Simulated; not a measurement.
We consider PtS (P4₂/mmc, No. 131), described by PBEsol (PAW).

Settings: plane-wave cutoff 500 eV, 12×12×8 k mesh (along the axes of the cell as run), gaussian smearing 0.02 eV, scalar-relativistic PAW data made under PBE.

Computed at the level's own relaxed cell.

Estimate the equilibrium volume per atom, equilibrium lattice constant a, lattice parameter c and band gap that the calculation returns.


* **equilibrium volume per atom**: 18.32 Å³/atom
* **equilibrium lattice constant a**: 3.475 Å
* **lattice parameter c**: 6.068 Å
* **band gap**: 0.52 eV (on the SCF k mesh)

Measured, for comparison: band gap 0.8 eV (room temperature, not corrected to a static lattice; as tabulated in Setten et al. (2017), arXiv:1709.07349).

Spin–orbit coupling is not included.

The computed numbers hold no vibrational or temperature effects.

The result took around 110 core-seconds (rough).
